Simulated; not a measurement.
# C₂H₃FS: a spread of methods and bases

How do the results and run time of C₂H₃FS respond when the settings are drawn wide?

Method: the settings change from run to run; program: unnamed code, Gaussian basis.

## 1. The molecule

The structure was relaxed beforehand with PBE0-D4 in a triple-zeta def2 set.

SMILES `F/C=C\S`, 7 atoms, charge 0, spin multiplicity 1.

Atoms are counted from 1 here; the program's logs count them from 0.

Bond lengths: F1–C2 1.340 Å, C2–C3 1.323 Å, C2–H5 1.082 Å, C3–S4 1.741 Å, C3–H6 1.082 Å, S4–H7 1.342 Å. Angles: F1–C2–C3 122.0°, F1–C2–H5 113.2°, C3–C2–H5 124.9°, C2–C3–S4 127.4°, C2–C3–H6 118.0°, S4–C3–H6 114.5°, C3–S4–H7 96.5°.

## 2. PBE/ANO-RCC-VTZP

Options: coordinates scaled by 1.12.

Input file in.yaml:

```yaml
crystal:
  periodic: [false, false, false]
  atoms:
    - {symbol: F, position_ang: [-0.839908, -1.135579, -1.238092]}
    - {symbol: C, position_ang: [-0.640552, -0.766276, 0.202886]}
    - {symbol: C, position_ang: [0.256305, 0.339441, 0.612356]}
    - {symbol: S, position_ang: [1.316659, 1.496400, -0.544948]}
    - {symbol: H, position_ang: [-1.279853, -1.458112, 0.964959]}
    - {symbol: H, position_ang: [0.364367, 0.576626, 1.796261]}
    - {symbol: H, position_ang: [0.891526, 0.871453, -1.844492]}
basis:
  gaussian: {orbitals: ANO-RCC-VTZP}
hamiltonian: {xc: {name: PBE}}
output: {forces: true}
```

The run is started by

```sh
$ dft run in.yaml --threads 2 --pin off --events-out ev --progress --plain --max-ram 4352MiB
```

What it wrote:

```text
Functional definition: PBE
  name "PBE"
  cite "Perdew, Burke & Ernzerhof, Phys. Rev. Lett. 77, 3865 (1996) doi:10.1103/PhysRevLett.77.3865"
  parent pbe
  parameter kappa = 0.804
  parameter beta = 0.06672455060314922
  exchange = pbe_x(kappa = kappa, mu = beta*pi^2/3)
  correlation = pbe_c(beta = beta)
1144 factors; their error is unknown
mean field evaluation 1: about -15693.7589 eV, gradient 4.2e1 eV
mean field evaluation 2: about -15682.8423 eV, gradient 7.1e1 eV
mean field evaluation 4: about -15697.9941 eV, gradient 1.1e1 eV
mean field evaluation 8: about -15698.2750 eV, gradient 9.7e-2 eV
mean field evaluation 16: about -15698.2272 eV, gradient 1.4e-4 eV
mean field -15698.22723246 eV, -576.8992101525 hartree, gradient 3.1e-5 eV, S^2 0.000000; 0 other end points of the search recorded, 0 dependent functions left out
the calculation of the forces begins
reference -15698.22729318 eV, -576.8992123838 hartree; 20, 20 occupied and 146, 146 virtual orbitals, 1144 factors
Total energy: -15698.22729318 eV, -576.8992123838 hartree
Relativity: scalar
Atom 0 at    -0.839908    -1.135579    -1.238092 Å, force     0.576455     1.013060     3.569175 eV/Å
Atom 1 at    -0.640552    -0.766276     0.202886 Å, force     1.545779     1.869580     0.312665 eV/Å
Atom 2 at     0.256305     0.339441     0.612356 Å, force    -1.802902    -2.210650    -0.692714 eV/Å
Atom 3 at     1.316659     1.496400    -0.544948 Å, force    -2.241224    -2.707023    -0.419770 eV/Å
Atom 4 at    -1.279853    -1.458112     0.964959 Å, force     1.579016     1.692276    -2.064484 eV/Å
Atom 5 at     0.364367     0.576626     1.796261 Å, force    -0.264413    -0.586311    -2.959852 eV/Å
Atom 6 at     0.891526     0.871453    -1.844492 Å, force     0.607289     0.929068     2.254979 eV/Å
Dipole moment:    -0.012044     0.013444     0.303398 e Å
```

It took 3.8 s on 2 threads of Arm Neoverse V2, shared host.

Largest force 3.755 eV/Å, dipole 1.46 D.

## 3. B3LYP/pcseg-2

This run has coordinates scaled by 1.25, a point charge of 0.50 e beside it, the search for lower states set to light.

Input file in.yaml:

```yaml
crystal:
  periodic: [false, false, false]
  atoms:
    - {symbol: F, position_ang: [-0.937398, -1.267387, -1.381799]}
    - {symbol: C, position_ang: [-0.714902, -0.855219, 0.226435]}
    - {symbol: C, position_ang: [0.286055, 0.378840, 0.683433]}
    - {symbol: S, position_ang: [1.469486, 1.670089, -0.608201]}
    - {symbol: H, position_ang: [-1.428408, -1.627357, 1.076963]}
    - {symbol: H, position_ang: [0.406660, 0.643555, 2.004755]}
    - {symbol: H, position_ang: [0.995007, 0.972604, -2.058585]}
basis:
  gaussian: {orbitals: pcseg-2, point_charges: [{charge: 0.50, position_ang: [4.496, -0.226, -0.110]}]}
hamiltonian: {xc: {name: B3LYP}}
scf: {lower_state_search: light}
```

Launched as before.

What it wrote (excerpt; [...] marks lines left out):

```text
Functional definition: B3LYP
  name "B3LYP"
  cite "Stephens, Devlin, Chabalowski & Frisch, J. Phys. Chem. 98, 11623 (1994) doi:10.1021/j100096a001"
  cite "Becke, Phys. Rev. A 38, 3098 (1988) doi:10.1103/PhysRevA.38.3098"
  cite "Lee, Yang & Parr, Phys. Rev. B 37, 785 (1988) doi:10.1103/PhysRevB.37.785"
  cite "Vosko, Wilk & Nusair, Can. J. Phys. 58, 1200 (1980) doi:10.1139/p80-159"
[...]
898 factors; their error is unknown
[...]
mean field -15670.63879889 eV, -575.8853539187 hartree, gradient 4.8e-5 eV, S^2 0.000000; 0 other end points of the search recorded, 0 dependent functions left out
reference -15670.63906813 eV, -575.8853638130 hartree; 20, 20 occupied and 146, 146 virtual orbitals, 898 factors
Total energy: -15670.63906813 eV, -575.8853638130 hartree
```

Wall time 1.8 s (2 threads of Arm Neoverse V2, shared host).

## 4. SPW92/cc-pVDZ

Options: multiplicity 3, restricted open-shell orbitals, atoms shaken by 0.08 Å, high accuracy.

Input file in.yaml:

```yaml
crystal:
  periodic: [false, false, false]
  atoms:
    - {symbol: F, position_ang: [-0.812062, -1.111752, -1.168867]}
    - {symbol: C, position_ang: [-0.516392, -0.643454, 0.284753]}
    - {symbol: C, position_ang: [0.123652, 0.317353, 0.612124]}
    - {symbol: S, position_ang: [1.224701, 1.220108, -0.623699]}
    - {symbol: H, position_ang: [-1.157982, -1.320242, 0.856981]}
    - {symbol: H, position_ang: [0.317404, 0.455218, 1.662897]}
    - {symbol: H, position_ang: [0.828207, 0.812734, -1.591677]}
basis:
  gaussian: {orbitals: cc-pVDZ}
magnetization: {spin_polarized: false, initial_magnetization: 2}
hamiltonian: {xc: {name: SPW92}}
accuracy: high
output: {forces: true}
```

The command is unchanged.

What it wrote (excerpt; [...] marks lines left out):

```text
Functional definition: SPW92
  name "SPW92"
  cite "Dirac, Proc. Camb. Phil. Soc. 26, 376 (1930) doi:10.1017/S0305004100016108"
  cite "Slater, Phys. Rev. 81, 385 (1951) doi:10.1103/PhysRev.81.385"
  cite "Perdew & Wang, Phys. Rev. B 45, 13244 (1992) doi:10.1103/PhysRevB.45.13244"
[...]
1709 factors; integrals over basis functions are off by at most 3.7e-9 eV
[...]
mean field -15592.97279741 eV, -573.0311810083 hartree, gradient 1.7e-8 eV, S^2 2.000000; 4 other end points of the search recorded, 0 dependent functions left out
[...]
reference -15592.97279996 eV, -573.0311811021 hartree; 21, 19 occupied and 54, 56 virtual orbitals, 1709 factors
Total energy: -15592.97279996 eV, -573.0311811021 hartree
Atom 0 at    -0.812062    -1.111752    -1.168867 Å, force     0.214482     1.025975     0.825351 eV/Å
Atom 1 at    -0.516392    -0.643454     0.284753 Å, force    -6.494545    -9.656311    -3.649193 eV/Å
Atom 2 at     0.123652     0.317353     0.612124 Å, force     4.145460     7.104382     2.965158 eV/Å
Atom 3 at     1.224701     1.220108    -0.623699 Å, force     6.381990     5.902852     8.961937 eV/Å
Atom 4 at    -1.157982    -1.320242     0.856981 Å, force     0.087806    -0.581129     0.097469 eV/Å
Atom 5 at     0.317404     0.455218     1.662897 Å, force     0.314560     0.977293     0.718993 eV/Å
Atom 6 at     0.828207     0.812734    -1.591677 Å, force    -4.649753    -4.773062    -9.919716 eV/Å
Dipole moment:     0.039439     0.090679     0.313983 e Å
```

Run time: 3.6 s. Hardware: 2 threads of Arm Neoverse V2, shared host.

Largest force 12.486 eV/Å, dipole 1.58 D.

## 5. SVWN5/cc-pVTZ

Options: atoms shaken by 0.03 Å.

Input file in.yaml:

```yaml
crystal:
  periodic: [false, false, false]
  atoms:
    - {symbol: F, position_ang: [-0.746506, -1.019728, -1.090791]}
    - {symbol: C, position_ang: [-0.548798, -0.736319, 0.112791]}
    - {symbol: C, position_ang: [0.206270, 0.309465, 0.607963]}
    - {symbol: S, position_ang: [1.176317, 1.304204, -0.471269]}
    - {symbol: H, position_ang: [-1.118790, -1.305127, 0.816967]}
    - {symbol: H, position_ang: [0.321843, 0.497355, 1.591204]}
    - {symbol: H, position_ang: [0.757996, 0.778882, -1.623424]}
basis:
  gaussian: {orbitals: cc-pVTZ}
hamiltonian: {xc: {name: SVWN5}}
```

The command is unchanged.

What it wrote:

```text
Functional definition: SVWN5
  name "SVWN5"
  cite "Dirac, Proc. Camb. Phil. Soc. 26, 376 (1930) doi:10.1017/S0305004100016108"
  cite "Slater, Phys. Rev. 81, 385 (1951) doi:10.1103/PhysRev.81.385"
  cite "Vosko, Wilk & Nusair, Can. J. Phys. 58, 1200 (1980) doi:10.1139/p80-159"
  exchange = slater_x
  correlation = vwn5_c
922 factors; their error is unknown
mean field evaluation 1: about -15594.7908 eV, gradient 5.7e1 eV
mean field evaluation 2: about -15581.3989 eV, gradient 8.7e1 eV
mean field evaluation 4: about -15601.8996 eV, gradient 1.3e1 eV
mean field evaluation 8: about -15602.2719 eV, gradient 8.1e-2 eV
mean field evaluation 16: about -15602.2430 eV, gradient 3.1e-5 eV
mean field -15602.24299173 eV, -573.3718543659 hartree, gradient 3.1e-5 eV, S^2 0.000000; 0 other end points of the search recorded, 0 dependent functions left out
reference -15602.24301928 eV, -573.3718553785 hartree; 20, 20 occupied and 146, 146 virtual orbitals, 922 factors
Total energy: -15602.24301928 eV, -573.3718553785 hartree
```

Wall time 0.8 s (2 threads of Arm Neoverse V2, shared host).

## 6. PBEsol/aug-cc-pVTZ

Options: a grid of angular degree 23, the search for lower states set to light.

Input file in.yaml:

```yaml
crystal:
  periodic: [false, false, false]
  atoms:
    - {symbol: F, position_ang: [-0.749918, -1.013910, -1.105440]}
    - {symbol: C, position_ang: [-0.571922, -0.684175, 0.181148]}
    - {symbol: C, position_ang: [0.228844, 0.303072, 0.546746]}
    - {symbol: S, position_ang: [1.175589, 1.336071, -0.486561]}
    - {symbol: H, position_ang: [-1.142726, -1.301886, 0.861570]}
    - {symbol: H, position_ang: [0.325328, 0.514844, 1.603804]}
    - {symbol: H, position_ang: [0.796006, 0.778083, -1.646868]}
basis:
  gaussian: {orbitals: aug-cc-pVTZ, final_grid: {core_spheres: 8, valence_spheres: 7, degree: 23}}
hamiltonian: {xc: {name: PBEsol}}
scf: {lower_state_search: light}
```

Same command.

What it wrote:

```text
Functional definition: PBEsol
  name "PBEsol"
  cite "Perdew et al., Phys. Rev. Lett. 100, 136406 (2008) doi:10.1103/PhysRevLett.100.136406"
  cite "Perdew, Burke & Ernzerhof, Phys. Rev. Lett. 77, 3865 (1996) doi:10.1103/PhysRevLett.77.3865"
  parent pbesol
  exchange = pbesol_x
  correlation = pbesol_c
1129 factors; their error is unknown
mean field evaluation 1: about -15622.6313 eV, gradient 6.5e1 eV
mean field evaluation 2: about -15559.1876 eV, gradient 1.3e2 eV
mean field evaluation 4: about -15631.2150 eV, gradient 2.2e1 eV
mean field evaluation 8: about -15632.4519 eV, gradient 2.3e-1 eV
mean field evaluation 16: about -15632.4159 eV, gradient 4.4e-4 eV
mean field -15632.41587276 eV, -574.4806872919 hartree, gradient 4.1e-5 eV, S^2 0.000000; 0 other end points of the search recorded, 0 dependent functions left out
reference -15632.41593179 eV, -574.4806894610 hartree; 20, 20 occupied and 237, 237 virtual orbitals, 1129 factors
Total energy: -15632.41593179 eV, -574.4806894610 hartree
```

Run time: 1.9 s. Hardware: 2 threads of Arm Neoverse V2, shared host.

[end of part 1 of 2]
